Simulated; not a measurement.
**AlH4 (doublet): one geometry, many settings at distance H2–H3 = 2.562 Å**

Aim: run AlH4 (doublet) at one geometry under a spread of methods and options, and see what each costs and gives.

Program: an electronic-structure code, Gaussian basis. Level of theory: the settings change from run to run. These are calculated values, not measurements.

27 further runs of the same task are left out: 8 for a known fault of the program, 4 for a mislabelled method, 10 that didn't finish, 5 set aside as unsound or not needed.

## 1. The system

The geometry derives from a PBE0/def2-TZVP stationary point (not a proven minimum). One bond is set to the value named and the two fragments are kept rigid.

5 atoms, charge 0, spin multiplicity 2.

Atoms are counted from 1 here; the program's logs count them from 0.

Bond lengths: Al1–H4 1.595 Å, Al1–H5 1.595 Å. Angles: H4–Al1–H5 120.0°.

## 2. NEVPT4(SD)(3,2)/6-31G

The input, in.yaml:

```yaml
crystal:
  periodic: [false, false, false]
  atoms:
    - {symbol: Al, position_ang: [-0.001559, 0.000962, -0.130531]}
    - {symbol: H, position_ang: [0.507030, 0.002617, 1.988009]}
    - {symbol: H, position_ang: [-2.052836, -0.033178, 1.889788]}
    - {symbol: H, position_ang: [0.791609, 1.384125, -0.186560]}
    - {symbol: H, position_ang: [0.795920, -1.379314, -0.197053]}
basis:
  gaussian: {orbitals: 6-31G}
magnetization: {spin_polarized: false, initial_magnetization: 1}
correlation: {method: fic_nevpt4_sd, electrons: valence, active_space: {window: {electrons: 3, orbitals: 2}}}
```

On the command line:

```console
> dft run in.yaml --threads 1 --pin off --events-out ev --progress --plain --max-ram 2393MiB
```

The log of the run:

```text
Functional definition: HF
  name "HF"
  cite "Fock, Z. Phys. 61, 126 (1930) doi:10.1007/BF01340294"
  parent pbe
  exchange = exact_x
  correlation = 0
267 factors; integrals over basis functions are off by at most 1.5e-4 eV
mean field evaluation 1: about -6637.6869 eV, gradient 7.8e0 eV
mean field evaluation 2: about -6637.6887 eV, gradient 7.8e0 eV
mean field evaluation 4: about -6638.3963 eV, gradient 2.2e0 eV
mean field evaluation 8: about -6638.4793 eV, gradient 1.6e0 eV
mean field evaluation 16: about -6638.7265 eV, gradient 1.2e-6 eV
mean field -6638.72652283 eV, -243.9686998234 hartree, gradient 1.3e-6 eV, S^2 0.750000; 1 other end points of the search recorded, 0 dependent functions left out
reference -6638.72652283 eV, -243.9686998234 hartree; 9, 8 occupied and 12, 13 virtual orbitals, 267 factors
state -6638.72652283 eV, -243.9686998234 hartree
state -6638.72652283 eV, -243.9686998234 hartree; corrected -6640.75335900 eV, -244.0431846788 hartree
state -6638.28903244 eV, -243.9526223484 hartree
state -6638.28903244 eV, -243.9526223484 hartree; corrected -6640.59549979 eV, -244.0373834601 hartree
state -6638.72652283 eV, -243.9686998234 hartree; corrected -6640.75335900 eV, -244.0431846788 hartree
WARN: 1 active orbitals are nearly empty or full. The corrections depend on them more than the energy does, and are more stable in an active space without them
Total energy: -6640.75335900 eV, -244.0431846788 hartree
```

It took 0.48 s on 1 thread of Arm Neoverse V1, shared host.

From the report: 2 determinants; active occupations 2.00, 1.00. The report marks this result as in doubt.

## 3. BCCD on ROHF/6-31G

Changes to in.yaml since step 2:

```diff
@@ -11,2 +11,3 @@
 magnetization: {spin_polarized: false, initial_magnetization: 1}
-correlation: {method: fic_nevpt4_sd, electrons: valence, active_space: {window: {electrons: 3, orbitals: 2}}}
+correlation: {method: bccd, electrons: valence, diis_vectors: 4}
+accuracy: high
```

The command is unchanged.

The log of the run:

```text
Functional definition: HF
  name "HF"
  cite "Fock, Z. Phys. 61, 126 (1930) doi:10.1007/BF01340294"
  parent pbe
  exchange = exact_x
  correlation = 0
481 factors; integrals over basis functions are off by at most 4.6e-9 eV
mean field evaluation 1: about -6637.6865 eV, gradient 7.8e0 eV
mean field evaluation 2: about -6637.6887 eV, gradient 7.8e0 eV
mean field evaluation 4: about -6638.3965 eV, gradient 2.2e0 eV
mean field evaluation 8: about -6638.4801 eV, gradient 1.6e0 eV
mean field evaluation 16: about -6638.7266 eV, gradient 4.7e-9 eV
mean field evaluation 32: about -6638.2891 eV, gradient 1.6e-2 eV
mean field evaluation 64: about -6638.1378 eV, gradient 1.3e-3 eV
mean field -6638.72663362 eV, -243.9687038951 hartree, gradient 1.4e-8 eV, S^2 0.750000; 2 other end points of the search recorded, 0 dependent functions left out
mean field evaluation 96: about -6639.2805 eV, gradient 5.7e-1 eV
mean field evaluation 128: about -6639.2463 eV, gradient 4.4e-8 eV
mean field evaluation 160: about -6638.7835 eV, gradient 6.1e-5 eV
mean field evaluation 192: about -6638.2891 eV, gradient 2.8e-4 eV
determinant -6638.72663362 eV, -243.9687038951 hartree, with singles and doubles -6641.05394794 eV, -244.0542311186 hartree
determinant -6638.28913614 eV, -243.9526261592 hartree, with singles and doubles -6641.02911265 eV, -244.0533184387 hartree
determinant -6638.13782598 eV, -243.9470656132 hartree, with singles and doubles -6641.08414108 eV, -244.0553406961 hartree
determinant -6638.72663362 eV, -243.9687038951 hartree, with singles and doubles -6641.09233826 eV, -244.0556419370 hartree
determinant -6638.28913614 eV, -243.9526261592 hartree, with singles and doubles -6641.04981313 eV, -244.0540791673 hartree
determinant -6638.13782598 eV, -243.9470656132 hartree, with singles and doubles -6641.08561515 eV, -244.0553948674 hartree
determinant -6637.46766572 eV, -243.9224376782 hartree, with singles and doubles -6641.07932996 eV, -244.0551638907 hartree
determinant -6637.46766572 eV, -243.9224376782 hartree, with singles and doubles -6641.09414405 eV, -244.0557082987 hartree
unrestricted determinant -6639.28720072 eV, -243.9893043558 hartree, S^2 1.4282
5 core orbitals not correlated: weight in the atoms' cores, before any rotation towards them, 1.000 or more for the frozen orbitals, at most 0.000 for the correlated occupied ones
reference -6638.13782598 eV, -243.9470656132 hartree; 4, 3 occupied and 12, 13 virtual orbitals, 481 factors
second order -1.62700931 eV of doubles, -0.19737964 eV of singles
cycle   1  -2.96374763 eV  change   -1.6e-2 eV  update   3.1e-2
cycle   2  -2.96171775 eV  change    2.0e-3 eV  update   9.3e-3
cycle   3  -2.95894534 eV  change    2.8e-3 eV  update   6.5e-3
cycle   4  -2.95592470 eV  change    3.0e-3 eV  update   5.0e-3
cycle   5  -2.95463215 eV  change    1.3e-3 eV  update   3.9e-3
cycle   6  -2.95514384 eV  change   -5.1e-4 eV  update   2.9e-3
cycle   7  -2.95599954 eV  change   -8.6e-4 eV  update   2.2e-3
cycle   8  -2.95628776 eV  change   -2.9e-4 eV  update   1.7e-3
cycle   9  -2.95625759 eV  change    3.0e-5 eV  update   1.5e-3
cycle  10  -2.95644579 eV  change   -1.9e-4 eV  update   1.3e-3
cycle  11  -2.95760275 eV  change   -1.2e-3 eV  update   1.1e-3
cycle  12  -2.95808545 eV  change   -4.8e-4 eV  update   6.9e-4
cycle  13  -2.95829942 eV  change   -2.1e-4 eV  update   4.6e-4
cycle  14  -2.95826390 eV  change    3.6e-5 eV  update   2.9e-4
cycle  15  -2.95830526 eV  change   -4.1e-5 eV  update   2.2e-4
cycle  16  -2.95844994 eV  change   -1.4e-4 eV  update   1.7e-4
cycle  17  -2.95849547 eV  change   -4.6e-5 eV  update   1.1e-4
cycle  18  -2.95853772 eV  change   -4.2e-5 eV  update   8.3e-5
cycle  19  -2.95854105 eV  change   -3.3e-6 eV  update   6.0e-5
cycle  20  -2.95854484 eV  change   -3.8e-6 eV  update   4.5e-5
cycle  21  -2.95855429 eV  change   -9.4e-6 eV  update   3.3e-5
cycle  22  -2.95855045 eV  change    3.8e-6 eV  update   2.1e-5
cycle  23  -2.95854084 eV  change    9.6e-6 eV  update   1.6e-5
cycle  24  -2.95853353 eV  change    7.3e-6 eV  update   1.2e-5
cycle  25  -2.95852818 eV  change    5.3e-6 eV  update   9.8e-6
cycle  26  -2.95852536 eV  change    2.8e-6 eV  update   7.0e-6
cycle  27  -2.95852413 eV  change    1.2e-6 eV  update   4.7e-6
cycle  28  -2.95852326 eV  change    8.7e-7 eV  update   3.2e-6
cycle  29  -2.95852252 eV  change    7.4e-7 eV  update   2.2e-6
cycle  30  -2.95852310 eV  change   -5.8e-7 eV  update   1.2e-6
cycle  31  -2.95852377 eV  change   -6.7e-7 eV  update   7.5e-7
cycle  32  -2.95852410 eV  change   -3.3e-7 eV  update   5.4e-7
cycle  33  -2.95852424 eV  change   -1.4e-7 eV  update   4.4e-7
cycle  34  -2.95852422 eV  change    1.9e-8 eV  update   3.1e-7
cycle  35  -2.95852425 eV  change   -3.3e-8 eV  update   2.5e-7
cycle  36  -2.95852430 eV  change   -5.0e-8 eV  update   2.0e-7
cycle  37  -2.95852431 eV  change   -1.0e-8 eV  update   1.8e-7
cycle  38  -2.95852425 eV  change    6.3e-8 eV  update   1.2e-7
cycle  39  -2.95852433 eV  change   -8.0e-8 eV  update   1.2e-7
cycle  40  -2.95852402 eV  change    3.1e-7 eV  update   1.6e-7
cycle  41  -2.95852386 eV  change    1.6e-7 eV  update   8.2e-8
cycle  42  -2.95852378 eV  change    7.8e-8 eV  update   4.8e-8
cycle  43  -2.95852377 eV  change    1.2e-8 eV  update   3.8e-8
cycle  44  -2.95852378 eV  change   -1.1e-8 eV  update   3.5e-8
cycle  45  -2.95852378 eV  change    5.9e-9 eV  update   3.2e-8
cycle  46  -2.95852377 eV  change    8.0e-9 eV  update   2.7e-8
cycle  47  -2.95852376 eV  change    8.5e-9 eV  update   1.5e-8
cycle  48  -2.95852376 eV  change   6.8e-10 eV  update   9.6e-9
cycle  49  -2.95852376 eV  change    2.0e-9 eV  update   5.7e-9
cycle  50  -2.95852376 eV  change    1.0e-9 eV  update   3.0e-9
cycle  51  -2.95852376 eV  change   2.8e-11 eV  update   1.6e-9
cycle  52  -2.95852376 eV  change  -5.6e-10 eV  update   1.1e-9
cycle  53  -2.95852376 eV  change  -2.6e-10 eV  update  6.0e-10
WARN: the results are in doubt because among natural orbitals full CI differs from the method by -0.100 eV
Total energy: -6641.09634973 eV, -244.0557893559 hartree
In doubt: among natural orbitals full CI differs from the method by -0.100 eV
```

It took 1.3 s on 1 thread of Arm Neoverse V1, shared host.

From the report: correlation -2.9585 eV; largest double amplitude 0.17. The program marks this result as in doubt; its last lines say why.

## 4. CCSDT(Q) on ROHF/def2-mTZVP

Changes to in.yaml since step 3:

```diff
@@ -9,5 +9,5 @@
 basis:
-  gaussian: {orbitals: 6-31G}
+  gaussian: {orbitals: def2-mTZVP}
 magnetization: {spin_polarized: false, initial_magnetization: 1}
-correlation: {method: bccd, electrons: valence, diis_vectors: 4}
+correlation: {method: ccsdt_q, electrons: outside_noble_gas, diis_vectors: 2}
 accuracy: high
```

The command is unchanged.

The log of the run:

```text
Functional definition: HF
  name "HF"
  cite "Fock, Z. Phys. 61, 126 (1930) doi:10.1007/BF01340294"
  parent pbe
  exchange = exact_x
  correlation = 0
672 factors; integrals over basis functions are off by at most 3.8e-9 eV
mean field evaluation 1: about -6638.5819 eV, gradient 9.5e0 eV
mean field evaluation 2: about -6638.6226 eV, gradient 9.6e0 eV
mean field evaluation 4: about -6639.3514 eV, gradient 1.8e0 eV
mean field evaluation 8: about -6639.0968 eV, gradient 3.7e0 eV
mean field evaluation 16: about -6639.7290 eV, gradient 6.7e-4 eV
mean field evaluation 32: about -6639.1982 eV, gradient 7.7e-1 eV
mean field evaluation 64: about -6639.7247 eV, gradient 3.2e-1 eV
mean field evaluation 96: about -6634.5250 eV, gradient 1.5e0 eV
mean field evaluation 128: about -6636.8884 eV, gradient 6.6e0 eV
mean field evaluation 160: about -6639.2098 eV, gradient 8.4e-8 eV
mean field -6639.72905038 eV, -244.0055420316 hartree, gradient 2.7e-8 eV, S^2 0.750000; 4 other end points of the search recorded, 0 dependent functions left out
mean field evaluation 192: about -6640.3347 eV, gradient 3.7e-2 eV
mean field evaluation 224: about -6640.2891 eV, gradient 2.0e-1 eV
mean field evaluation 256: about -6639.8039 eV, gradient 3.1e0 eV
mean field evaluation 288: about -6639.3298 eV, gradient 1.2e0 eV
determinant -6639.72905038 eV, -244.0055420316 hartree, with singles and doubles -6642.35592021 eV, -244.1020777173 hartree
determinant -6639.40781942 eV, -243.9937370113 hartree, with singles and doubles -6642.34416715 eV, -244.1016458003 hartree
determinant -6639.20976437 eV, -243.9864586226 hartree, with singles and doubles -6642.39200461 eV, -244.1034037943 hartree
determinant -6639.72905038 eV, -244.0055420316 hartree, with singles and doubles -6642.39407115 eV, -244.1034797385 hartree
determinant -6639.40781942 eV, -243.9937370113 hartree, with singles and doubles -6642.36210906 eV, -244.1023051532 hartree
determinant -6639.20976437 eV, -243.9864586226 hartree, with singles and doubles -6642.39575648 eV, -244.1035416732 hartree
determinant -6638.50542712 eV, -243.9605747062 hartree, with singles and doubles -6642.39883787 eV, -244.1036549122 hartree
determinant -6638.50542712 eV, -243.9605747062 hartree, with singles and doubles -6642.39980206 eV, -244.1036903453 hartree
unrestricted determinant -6640.33471655 eV, -244.0277998526 hartree, S^2 1.4332
5 core orbitals not correlated: weight in the atoms' cores, before any rotation towards them, 1.000 or more for the frozen orbitals, at most 0.000 for the correlated occupied ones
reference -6639.20976437 eV, -243.9864586226 hartree; 4, 3 occupied and 25, 26 virtual orbitals, 672 factors
second order -1.86736146 eV of doubles, -0.20166146 eV of singles
cycle   1  -2.66745804 eV  change   -5.9e-1 eV  update   1.1e-1
cycle   2  -3.25230502 eV  change   -5.8e-1 eV  update   6.7e-2
cycle   3  -3.28644899 eV  change   -3.4e-2 eV  update   2.7e-2
cycle   4  -3.32141530 eV  change   -3.5e-2 eV  update   1.7e-2
cycle   5  -3.34044427 eV  change   -1.9e-2 eV  update   1.3e-2
cycle   6  -3.34595910 eV  change   -5.5e-3 eV  update   9.9e-3
cycle   7  -3.35208124 eV  change   -6.1e-3 eV  update   8.3e-3
cycle   8  -3.35695663 eV  change   -4.9e-3 eV  update   6.1e-3
cycle   9  -3.35852079 eV  change   -1.6e-3 eV  update   4.7e-3
cycle  10  -3.36079275 eV  change   -2.3e-3 eV  update   3.7e-3
cycle  11  -3.36094206 eV  change   -1.5e-4 eV  update   2.6e-3
cycle  12  -3.36021702 eV  change    7.3e-4 eV  update   2.0e-3
cycle  13  -3.35928033 eV  change    9.4e-4 eV  update   1.5e-3
cycle  14  -3.35867145 eV  change    6.1e-4 eV  update   1.1e-3
cycle  15  -3.35812163 eV  change    5.5e-4 eV  update   9.5e-4
cycle  16  -3.35747233 eV  change    6.5e-4 eV  update   8.2e-4
cycle  17  -3.35691783 eV  change    5.5e-4 eV  update   6.9e-4
cycle  18  -3.35661493 eV  change    3.0e-4 eV  update   5.7e-4
cycle  19  -3.35620705 eV  change    4.1e-4 eV  update   4.9e-4
cycle  20  -3.35604607 eV  change    1.6e-4 eV  update   3.9e-4
cycle  21  -3.35599420 eV  change    5.2e-5 eV  update   3.2e-4
cycle  22  -3.35599381 eV  change    3.9e-7 eV  update   2.6e-4
cycle  23  -3.35600352 eV  change   -9.7e-6 eV  update   2.1e-4
cycle  24  -3.35602552 eV  change   -2.2e-5 eV  update   1.9e-4
cycle  25  -3.35604582 eV  change   -2.0e-5 eV  update   1.6e-4
cycle  26  -3.35606954 eV  change   -2.4e-5 eV  update   1.4e-4
cycle  27  -3.35606790 eV  change    1.6e-6 eV  update   1.1e-4
cycle  28  -3.35606901 eV  change   -1.1e-6 eV  update   9.5e-5
cycle  29  -3.35606086 eV  change    8.1e-6 eV  update   7.7e-5
cycle  30  -3.35605381 eV  change    7.1e-6 eV  update   6.7e-5
cycle  31  -3.35604829 eV  change    5.5e-6 eV  update   5.6e-5
cycle  32  -3.35605031 eV  change   -2.0e-6 eV  update   4.7e-5
cycle  33  -3.35605421 eV  change   -3.9e-6 eV  update   4.1e-5
cycle  34  -3.35606854 eV  change   -1.4e-5 eV  update   3.6e-5
cycle  35  -3.35608544 eV  change   -1.7e-5 eV  update   3.0e-5
cycle  36  -3.35609901 eV  change   -1.4e-5 eV  update   2.1e-5
cycle  37  -3.35610811 eV  change   -9.1e-6 eV  update   1.9e-5
cycle  38  -3.35611497 eV  change   -6.9e-6 eV  update   1.6e-5
cycle  39  -3.35612099 eV  change   -6.0e-6 eV  update   1.3e-5
cycle  40  -3.35612225 eV  change   -1.3e-6 eV  update   1.0e-5
cycle  41  -3.35612351 eV  change   -1.3e-6 eV  update   9.2e-6
cycle  42  -3.35612265 eV  change    8.5e-7 eV  update   7.9e-6
cycle  43  -3.35611833 eV  change    4.3e-6 eV  update   6.9e-6
cycle  44  -3.35611372 eV  change    4.6e-6 eV  update   5.2e-6
cycle  45  -3.35611099 eV  change    2.7e-6 eV  update   3.1e-6
cycle  46  -3.35610969 eV  change    1.3e-6 eV  update   2.5e-6
cycle  47  -3.35610914 eV  change    5.6e-7 eV  update   2.0e-6
cycle  48  -3.35610953 eV  change   -4.0e-7 eV  update   1.5e-6
cycle  49  -3.35610950 eV  change    3.1e-8 eV  update   8.2e-7
cycle  50  -3.35610972 eV  change   -2.2e-7 eV  update   6.8e-7
cycle  51  -3.35610987 eV  change   -1.5e-7 eV  update   5.3e-7
cycle  52  -3.35610999 eV  change   -1.2e-7 eV  update   4.7e-7
cycle  53  -3.35611027 eV  change   -2.8e-7 eV  update   3.9e-7
cycle  54  -3.35611043 eV  change   -1.7e-7 eV  update   2.9e-7
cycle  55  -3.35611036 eV  change    7.8e-8 eV  update   2.3e-7
cycle  56  -3.35611037 eV  change   -1.4e-8 eV  update   2.0e-7
cycle  57  -3.35611031 eV  change    5.7e-8 eV  update   1.7e-7
cycle  58  -3.35611041 eV  change   -1.0e-7 eV  update   1.4e-7
cycle  59  -3.35611043 eV  change   -1.2e-8 eV  update   1.1e-7
cycle  60  -3.35611033 eV  change    9.5e-8 eV  update   1.1e-7
cycle  61  -3.35611032 eV  change    9.7e-9 eV  update   9.1e-8
cycle  62  -3.35611027 eV  change    4.7e-8 eV  update   7.7e-8
cycle  63  -3.35611023 eV  change    4.3e-8 eV  update   5.8e-8
cycle  64  -3.35611022 eV  change    6.1e-9 eV  update   3.5e-8
cycle  65  -3.35611024 eV  change   -1.2e-8 eV  update   2.6e-8
cycle  66  -3.35611025 eV  change   -1.2e-8 eV  update   2.1e-8
cycle  67  -3.35611026 eV  change   -1.0e-8 eV  update   1.6e-8
cycle  68  -3.35611026 eV  change   -6.4e-9 eV  update   1.3e-8
cycle  69  -3.35611027 eV  change   -6.2e-9 eV  update   1.1e-8
cycle  70  -3.35611027 eV  change   -3.2e-9 eV  update   8.9e-9
cycle  71  -3.35611028 eV  change   -3.0e-9 eV  update   7.8e-9
cycle  72  -3.35611028 eV  change   -1.5e-9 eV  update   6.5e-9
cycle  73  -3.35611028 eV  change   -1.4e-9 eV  update   5.7e-9
cycle  74  -3.35611028 eV  change   1.5e-10 eV  update   4.5e-9
cycle  75  -3.35611028 eV  change  -1.1e-10 eV  update   4.0e-9
cycle  76  -3.35611028 eV  change   4.4e-10 eV  update   3.5e-9
cycle  77  -3.35611028 eV  change   7.0e-10 eV  update   3.1e-9
cycle  78  -3.35611028 eV  change   9.5e-10 eV  update   2.7e-9
cycle  79  -3.35611028 eV  change   8.9e-10 eV  update   2.3e-9
cycle  80  -3.35611028 eV  change   6.1e-10 eV  update   1.9e-9
cycle  81  -3.35611028 eV  change   5.0e-10 eV  update   1.6e-9
cycle  82  -3.35611028 eV  change   4.2e-10 eV  update   1.3e-9
cycle  83  -3.35611028 eV  change   5.1e-11 eV  update  8.3e-10
perturbative correction -0.00387661 eV, -0.0001424627 hartree
Total energy: -6642.56975125 eV, -244.1099358630 hartree
```

It took 21 s on 1 thread of Arm Neoverse V1, shared host.

From the report: correlation -3.3600 eV; T1 0.067; largest double amplitude 0.27.

## 5. The runs in one table

Where basis and cores are those of an earlier FCI/6-31G run (-6641.2417 eV), and the state is the same kind, the miss against it is given. † marks a result that the program doubts.

```csv
level,correlated,functions,energy (eV),from FCI (meV),time
"NEVPT4(SD)(3,2)/6-31G †",valence,21,-6640.7534,,0.48 s
BCCD on ROHF/6-31G †,valence,21,-6641.0963,145.4,1.3 s
CCSDT(Q) on ROHF/def2-mTZVP,outside noble gas,34,-6642.5698,,21 s
```

## 6. Outcome

| quantity | value |
| --- | --- |
| runs | 3 |
| quickest | NEVPT4(SD)(3,2)/6-31G †, 0.48 s |
| slowest | CCSDT(Q) on ROHF/def2-mTZVP, 21 s |

Total energies in different bases, with other cores or another treatment of relativity can't be set against each other. CCSDT(Q) on ROHF/def2-mTZVP took 44 times as long as NEVPT4(SD)(3,2)/6-31G †; the jobs differ in more than the method.
